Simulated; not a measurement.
**NHS2 (singlet): wB97M-V, B2PLYP over a scan of the distance N1–S2, cc-pVDZ**

Aim: run NHS2 (singlet) with these functionals over a scan of the distance N1–S2, and hold them against the top wave-function level at the same points.

The runs use an electronic-structure code, Gaussian basis; cc-pVDZ, all electrons in the functionals, frozen cores in the correlation of double hybrids and RPA.

The runs, in order: wB97M-V, B2PLYP, at 1.305 Å; 1.435 Å; 1.617 Å; 1.769 Å; 1.933 Å; 2.275 Å; 2.566 Å; 3.061 Å; 3.577 Å; 4.320 Å; 5.479 Å (not every functional at every point).

33 further runs of the same task are left out: 10 for a known fault of the program, 1 for a mislabelled method, 19 that didn't finish, 3 set aside as unsound or not needed.

### Step 1. What is computed

The geometry derives from a PBE0/def2-TZVP stationary point (not a proven minimum). One bond is set to the value named and the two fragments are kept rigid.

4 atoms, charge 0, spin multiplicity 1.

Atoms are counted from 1 here; the program's logs count them from 0.

Bond lengths: N1–S2 1.617 Å, N1–S3 1.617 Å, N1–H4 1.020 Å. Angles: S2–N1–S3 132.2°, S2–N1–H4 113.9°, S3–N1–H4 113.9°.

No dispersion term is added; wB97M-V holds VV10 nonlocal correlation.

The geometry shown and the zero of energy belong to the point 1.617 Å. The yardstick, UCCSD(T), and other wave-function levels (R restricted, U unrestricted, valence and pair active spaces) come from earlier runs.

### Step 2. wB97M-V, 1.305 Å

Contents of in.yaml:

```yaml
crystal:
  periodic: [false, false, false]
  atoms:
    - {symbol: N, position_ang: [0.000000, -0.466520, -0.115688]}
    - {symbol: S, position_ang: [0.000000, 0.062007, -1.308871]}
    - {symbol: S, position_ang: [0.000000, 0.188492, 1.363043]}
    - {symbol: H, position_ang: [0.000000, -1.486046, -0.115688]}
basis:
  gaussian: {orbitals: cc-pVDZ}
magnetization: {spin_polarized: true, initial_magnetization: 0}
hamiltonian: {xc: {name: wB97M-V}}
output: {orbitals: {seedname: orbitals}}
```

On the command line:

```bash
$ dft run in.yaml --threads 1 --pin off --events-out ev --progress --plain --max-ram 2393MiB
```

The log of the run, shortened:

```text
Functional definition: wB97M-V
  name "wB97M-V"
  cite "Mardirossian & Head-Gordon, J. Chem. Phys. 144, 214110 (2016) doi:10.1063/1.4952647"
  cite "Becke, J. Chem. Phys. 107, 8554 (1997) doi:10.1063/1.475007"
  cite "Vydrov & Van Voorhis, J. Chem. Phys. 133, 244103 (2010) doi:10.1063/1.3521275"
  # Of w^i u^j: cxij and so on, Table III.
[...]
  gx(w, u) = 1 - cx + cx01*u + cx10*w
  gss(w, u) = css00 + css04*u^4 + css10*w + css20*w^2 + css43*w^4*u^3
  gos(w, u) = cos00 + cos10*w + (cos20 + cos21*u)*w^2 + (cos60 + cos61*u)*w^6
[...]
      + integral(e_c_pw_mod_opposite_spin*gos(b97_w_opposite, b97_u_opposite)) + vv10(b, c)
565 factors; integrals over basis functions are off by at most 1.3e-3 eV
152 factors; integrals over basis functions are off by at most 7.2e-6 eV
[...]
mean field -23169.94765638 eV, -851.4798712174 hartree, gradient 1.5e-5 eV, S^2 0.000000; 1 other end points of the search recorded, 0 dependent functions left out
reference -23169.94768390 eV, -851.4798722288 hartree; 20, 20 occupied and 35, 35 virtual orbitals, 565 factors
Total energy: -23169.94768390 eV, -851.4798722288 hartree
```

It took 15 s on 1 thread of Arm Neoverse V2, shared host.

From the report: ⟨S²⟩ of the determinant 0.000 (pure singlet: 0.00).

### Step 3. wB97M-V, 1.435 Å

Contents of in.yaml:

```yaml
crystal:
  periodic: [false, false, false]
  atoms:
    - {symbol: N, position_ang: [0.000000, -0.487851, -0.067532]}
    - {symbol: S, position_ang: [0.000000, 0.093326, -1.379576]}
    - {symbol: S, position_ang: [0.000000, 0.167161, 1.411199]}
    - {symbol: H, position_ang: [0.000000, -1.507377, -0.067532]}
basis:
  gaussian: {orbitals: cc-pVDZ}
magnetization: {spin_polarized: true, initial_magnetization: 0}
hamiltonian: {xc: {name: wB97M-V}}
output: {forces: true, orbitals: {seedname: orbitals}}
```

Same command.

The log of the run, shortened:

```text
Functional definition: wB97M-V
  name "wB97M-V"
  cite "Mardirossian & Head-Gordon, J. Chem. Phys. 144, 214110 (2016) doi:10.1063/1.4952647"
  cite "Becke, J. Chem. Phys. 107, 8554 (1997) doi:10.1063/1.475007"
  cite "Vydrov & Van Voorhis, J. Chem. Phys. 133, 244103 (2010) doi:10.1063/1.3521275"
  # Of w^i u^j: cxij and so on, Table III.
[...]
  gx(w, u) = 1 - cx + cx01*u + cx10*w
[...]
Total energy: -23172.61143825 eV, -851.5777633957 hartree
Atom 0 at     0.000000    -0.487851    -0.067532 Å, force    -0.000000    -5.123523     8.943782 eV/Å
Atom 1 at     0.000000     0.093326    -1.379576 Å, force     0.000000     5.116297   -11.260111 eV/Å
Atom 2 at     0.000000     0.167161     1.411199 Å, force    -0.000000     0.587202     1.828076 eV/Å
Atom 3 at     0.000000    -1.507377    -0.067532 Å, force    -0.000000    -0.579975     0.488253 eV/Å
Dipole moment:     0.000000    -0.405322    -0.215298 e Å
```

It took 20 s on 1 thread of Arm Neoverse V2, shared host.

From the report: ⟨S²⟩ of the determinant 0.000 (pure singlet: 0.00).

### Step 4. wB97M-V, 1.617 Å

Contents of in.yaml:

```yaml
crystal:
  periodic: [false, false, false]
  atoms:
    - {symbol: N, position_ang: [0.000000, -0.517765, 0.000000]}
    - {symbol: S, position_ang: [0.000000, 0.137247, -1.478731]}
    - {symbol: S, position_ang: [0.000000, 0.137247, 1.478731]}
    - {symbol: H, position_ang: [0.000000, -1.537291, 0.000000]}
basis:
  gaussian: {orbitals: cc-pVDZ}
magnetization: {spin_polarized: true, initial_magnetization: 0}
hamiltonian: {xc: {name: wB97M-V}}
output: {forces: true, orbitals: {seedname: orbitals}}
```

The command is unchanged.

The log of the run:

```text
Functional definition: wB97M-V
  name "wB97M-V"
  cite "Mardirossian & Head-Gordon, J. Chem. Phys. 144, 214110 (2016) doi:10.1063/1.4952647"
  cite "Becke, J. Chem. Phys. 107, 8554 (1997) doi:10.1063/1.475007"
  cite "Vydrov & Van Voorhis, J. Chem. Phys. 133, 244103 (2010) doi:10.1063/1.3521275"
  # Of w^i u^j: cxij and so on, Table III.
  parameter omega = 0.3/bohr
  parameter cx = 0.15
  parameter cx01 = 1.007
  parameter cx10 = 0.259
  parameter css00 = 0.443
  parameter css04 = -1.437
  parameter css10 = -4.535
  parameter css20 = -3.390
  parameter css43 = 4.278
  parameter cos00 = 1.000
  parameter cos10 = 1.358
  parameter cos20 = 2.924
  parameter cos21 = -8.812
  parameter cos60 = -1.390
  parameter cos61 = 9.142
  parameter b = 6.0
  parameter c = 0.01
  gx(w, u) = 1 - cx + cx01*u + cx10*w
  gss(w, u) = css00 + css04*u^4 + css10*w + css20*w^2 + css43*w^4*u^3
  gos(w, u) = cos00 + cos10*w + (cos20 + cos21*u)*w^2 + (cos60 + cos61*u)*w^6
  exchange = spin_sum(e_x_unif_sr(omega)*gx(b97_w, b97_u_x)) + cx*exact_x_sr(omega) + exact_x_lr(omega)
  correlation = spin_sum(e_c_pw_mod_same_spin*gss(b97_w, b97_u_same))
      + integral(e_c_pw_mod_opposite_spin*gos(b97_w_opposite, b97_u_opposite)) + vv10(b, c)
565 factors; integrals over basis functions are off by at most 1.4e-3 eV
152 factors; integrals over basis functions are off by at most 7.6e-6 eV
mean field evaluation 1: about -23173.0646 eV, gradient 8.3e0 eV
mean field evaluation 2: about -23173.3451 eV, gradient 6.8e0 eV
mean field evaluation 4: about -23173.5419 eV, gradient 3.0e-1 eV
mean field evaluation 8: about -23173.6313 eV, gradient 2.4e-2 eV
mean field evaluation 16: about -23173.6314 eV, gradient 3.4e-5 eV
mean field evaluation 32: about -23173.5406 eV, gradient 4.9e-1 eV
mean field -23173.66839714 eV, -851.6166059184 hartree, gradient 1.1e-5 eV, S^2 0.290983; 7 other end points of the search recorded, 0 dependent functions left out
the calculation of the forces begins
reference -23173.66842507 eV, -851.6166069448 hartree; 20, 20 occupied and 35, 35 virtual orbitals, 565 factors
Total energy: -23173.66842507 eV, -851.6166069448 hartree
Atom 0 at     0.000000    -0.517765     0.000000 Å, force     0.000000    -0.743995     0.000000 eV/Å
Atom 1 at     0.000000     0.137247    -1.478731 Å, force    -0.000000     0.512977    -0.892446 eV/Å
Atom 2 at     0.000000     0.137247     1.478731 Å, force    -0.000000     0.512977     0.892446 eV/Å
Atom 3 at     0.000000    -1.537291     0.000000 Å, force     0.000000    -0.281960    -0.000000 eV/Å
Dipole moment:    -0.000000    -0.369589    -0.000000 e Å
```

Wall time 27 s (1 thread of Arm Neoverse V2, shared host).

From the report: ⟨S²⟩ of the determinant 0.291 (pure singlet: 0.00).

### Step 5. wB97M-V, 1.769 Å

Contents of in.yaml:

```yaml
crystal:
  periodic: [false, false, false]
  atoms:
    - {symbol: N, position_ang: [0.000000, -0.542655, 0.056191]}
    - {symbol: S, position_ang: [0.000000, 0.173792, -1.561234]}
    - {symbol: S, position_ang: [0.000000, 0.112357, 1.534922]}
    - {symbol: H, position_ang: [0.000000, -1.562181, 0.056191]}
basis:
  gaussian: {orbitals: cc-pVDZ}
magnetization: {spin_polarized: true, initial_magnetization: 0}
hamiltonian: {xc: {name: wB97M-V}}
output: {orbitals: {seedname: orbitals}}
```

Same command.

The log of the run, shortened:

```text
Functional definition: wB97M-V
  name "wB97M-V"
  cite "Mardirossian & Head-Gordon, J. Chem. Phys. 144, 214110 (2016) doi:10.1063/1.4952647"
  cite "Becke, J. Chem. Phys. 107, 8554 (1997) doi:10.1063/1.475007"
  cite "Vydrov & Van Voorhis, J. Chem. Phys. 133, 244103 (2010) doi:10.1063/1.3521275"
  # Of w^i u^j: cxij and so on, Table III.
[...]
  gx(w, u) = 1 - cx + cx01*u + cx10*w
[...]
566 factors; integrals over basis functions are off by at most 1.4e-3 eV
152 factors; integrals over basis functions are off by at most 7.8e-6 eV
[...]
mean field -23173.49443673 eV, -851.6102129912 hartree, gradient 3.2e-5 eV, S^2 0.426549; 5 other end points of the search recorded, 0 dependent functions left out
reference -23173.49446494 eV, -851.6102140278 hartree; 20, 20 occupied and 35, 35 virtual orbitals, 566 factors
Total energy: -23173.49446494 eV, -851.6102140278 hartree
```

Run time: 28 s. Hardware: 1 thread of Arm Neoverse V2, shared host.

From the report: ⟨S²⟩ of the determinant 0.427 (pure singlet: 0.00).

From 1.617 Å: +4.0 kcal/mol.

### Step 6. wB97M-V, 1.933 Å

Contents of in.yaml:

```yaml
crystal:
  periodic: [false, false, false]
  atoms:
    - {symbol: N, position_ang: [0.000000, -0.569565, 0.116942]}
    - {symbol: S, position_ang: [0.000000, 0.213303, -1.650431]}
    - {symbol: S, position_ang: [0.000000, 0.085447, 1.595673]}
    - {symbol: H, position_ang: [0.000000, -1.589091, 0.116942]}
basis:
  gaussian: {orbitals: cc-pVDZ}
magnetization: {spin_polarized: true, initial_magnetization: 0}
hamiltonian: {xc: {name: wB97M-V}}
output: {forces: true, orbitals: {seedname: orbitals}}
```

Launched as before.

The log of the run:

```text
Functional definition: wB97M-V
  name "wB97M-V"
  cite "Mardirossian & Head-Gordon, J. Chem. Phys. 144, 214110 (2016) doi:10.1063/1.4952647"
  cite "Becke, J. Chem. Phys. 107, 8554 (1997) doi:10.1063/1.475007"
  cite "Vydrov & Van Voorhis, J. Chem. Phys. 133, 244103 (2010) doi:10.1063/1.3521275"
  # Of w^i u^j: cxij and so on, Table III.
  parameter omega = 0.3/bohr
  parameter cx = 0.15
  parameter cx01 = 1.007
  parameter cx10 = 0.259
  parameter css00 = 0.443
  parameter css04 = -1.437
  parameter css10 = -4.535
  parameter css20 = -3.390
  parameter css43 = 4.278
  parameter cos00 = 1.000
  parameter cos10 = 1.358
  parameter cos20 = 2.924
  parameter cos21 = -8.812
  parameter cos60 = -1.390
  parameter cos61 = 9.142
  parameter b = 6.0
  parameter c = 0.01
  gx(w, u) = 1 - cx + cx01*u + cx10*w
  gss(w, u) = css00 + css04*u^4 + css10*w + css20*w^2 + css43*w^4*u^3
  gos(w, u) = cos00 + cos10*w + (cos20 + cos21*u)*w^2 + (cos60 + cos61*u)*w^6
  exchange = spin_sum(e_x_unif_sr(omega)*gx(b97_w, b97_u_x)) + cx*exact_x_sr(omega) + exact_x_lr(omega)
  correlation = spin_sum(e_c_pw_mod_same_spin*gss(b97_w, b97_u_same))
      + integral(e_c_pw_mod_opposite_spin*gos(b97_w_opposite, b97_u_opposite)) + vv10(b, c)
567 factors; integrals over basis functions are off by at most 1.4e-3 eV
152 factors; integrals over basis functions are off by at most 8.1e-6 eV
mean field evaluation 1: about -23171.5696 eV, gradient 1.2e1 eV
mean field evaluation 2: about -23170.6148 eV, gradient 1.9e1 eV
mean field evaluation 4: about -23172.6882 eV, gradient 1.2e0 eV
mean field evaluation 8: about -23172.7714 eV, gradient 9.1e-2 eV
mean field evaluation 16: about -23172.7716 eV, gradient 1.8e-4 eV
mean field evaluation 32: about -23172.8865 eV, gradient 1.9e-5 eV
mean field -23172.88648957 eV, -851.5878713450 hartree, gradient 2.9e-5 eV, S^2 0.498583; 7 other end points of the search recorded, 0 dependent functions left out
the calculation of the forces begins
reference -23172.88651819 eV, -851.5878723967 hartree; 20, 20 occupied and 35, 35 virtual orbitals, 567 factors
Total energy: -23172.88651819 eV, -851.5878723967 hartree
Atom 0 at     0.000000    -0.569565     0.116942 Å, force    -0.000000     1.520159    -3.353044 eV/Å
Atom 1 at     0.000000     0.213303    -1.650431 Å, force    -0.000000    -1.690957     3.996277 eV/Å
Atom 2 at     0.000000     0.085447     1.595673 Å, force    -0.000000     0.316379    -0.195851 eV/Å
Atom 3 at     0.000000    -1.589091     0.116942 Å, force    -0.000000    -0.145581    -0.447382 eV/Å
Dipole moment:     0.000000    -0.327653     0.107336 e Å
```

It took 32 s on 1 thread of Arm Neoverse V2, shared host.

From the report: ⟨S²⟩ of the determinant 0.499 (pure singlet: 0.00).

From 1.617 Å: +18.0 kcal/mol.

### Step 7. wB97M-V, 2.275 Å

Contents of in.yaml:

```yaml
crystal:
  periodic: [false, false, false]
  atoms:
    - {symbol: N, position_ang: [0.000000, -0.625681, 0.243629]}
    - {symbol: S, position_ang: [0.000000, 0.295697, -1.836440]}
    - {symbol: S, position_ang: [0.000000, 0.029331, 1.722360]}
    - {symbol: H, position_ang: [0.000000, -1.645207, 0.243629]}
basis:
  gaussian: {orbitals: cc-pVDZ}
magnetization: {spin_polarized: true, initial_magnetization: 0}
hamiltonian: {xc: {name: wB97M-V}}
output: {forces: true, orbitals: {seedname: orbitals}}
```

Launched as before.

The log of the run:

```text
Functional definition: wB97M-V
  name "wB97M-V"
  cite "Mardirossian & Head-Gordon, J. Chem. Phys. 144, 214110 (2016) doi:10.1063/1.4952647"
  cite "Becke, J. Chem. Phys. 107, 8554 (1997) doi:10.1063/1.475007"
  cite "Vydrov & Van Voorhis, J. Chem. Phys. 133, 244103 (2010) doi:10.1063/1.3521275"
  # Of w^i u^j: cxij and so on, Table III.
  parameter omega = 0.3/bohr
  parameter cx = 0.15
  parameter cx01 = 1.007
  parameter cx10 = 0.259
  parameter css00 = 0.443
  parameter css04 = -1.437
  parameter css10 = -4.535
  parameter css20 = -3.390
  parameter css43 = 4.278
  parameter cos00 = 1.000
  parameter cos10 = 1.358
  parameter cos20 = 2.924
  parameter cos21 = -8.812
  parameter cos60 = -1.390
  parameter cos61 = 9.142
  parameter b = 6.0
  parameter c = 0.01
  gx(w, u) = 1 - cx + cx01*u + cx10*w
  gss(w, u) = css00 + css04*u^4 + css10*w + css20*w^2 + css43*w^4*u^3
  gos(w, u) = cos00 + cos10*w + (cos20 + cos21*u)*w^2 + (cos60 + cos61*u)*w^6
  exchange = spin_sum(e_x_unif_sr(omega)*gx(b97_w, b97_u_x)) + cx*exact_x_sr(omega) + exact_x_lr(omega)
  correlation = spin_sum(e_c_pw_mod_same_spin*gss(b97_w, b97_u_same))
      + integral(e_c_pw_mod_opposite_spin*gos(b97_w_opposite, b97_u_opposite)) + vv10(b, c)
567 factors; integrals over basis functions are off by at most 1.5e-3 eV
153 factors; integrals over basis functions are off by at most 9.0e-6 eV
mean field evaluation 1: about -23167.6170 eV, gradient 2.0e1 eV
mean field evaluation 2: about -23154.0010 eV, gradient 4.6e1 eV
mean field evaluation 4: about -23171.0942 eV, gradient 4.4e0 eV
mean field evaluation 8: about -23171.3527 eV, gradient 4.9e-1 eV
mean field evaluation 16: about -23171.3619 eV, gradient 2.9e-3 eV
mean field evaluation 32: about -23171.3647 eV, gradient 6.2e-3 eV
mean field evaluation 64: about -23170.8554 eV, gradient 3.7e0 eV
mean field -23171.36471930 eV, -851.5319473190 hartree, gradient 3.6e-7 eV, S^2 0.150077; 6 other end points of the search recorded, 0 dependent functions left out
the calculation of the forces begins
reference -23171.36474890 eV, -851.5319484069 hartree; 20, 20 occupied and 35, 35 virtual orbitals, 567 factors
Total energy: -23171.36474890 eV, -851.5319484069 hartree
Atom 0 at     0.000000    -0.625681     0.243629 Å, force    -0.000000     2.442248    -0.799401 eV/Å
Atom 1 at     0.000000     0.295697    -1.836440 Å, force     0.000000    -1.289798     2.963996 eV/Å
Atom 2 at     0.000000     0.029331     1.722360 Å, force     0.000000    -0.746926    -2.006198 eV/Å
Atom 3 at     0.000000    -1.645207     0.243629 Å, force     0.000000    -0.405523    -0.158397 eV/Å
Dipole moment:     0.000000    -0.385692     0.632772 e Å
```

It took 51 s on 1 thread of Arm Neoverse V2, shared host.

From the report: ⟨S²⟩ of the determinant 0.150 (pure singlet: 0.00).

From 1.617 Å: +53.1 kcal/mol.

(Part 1 of 3 ends here.)
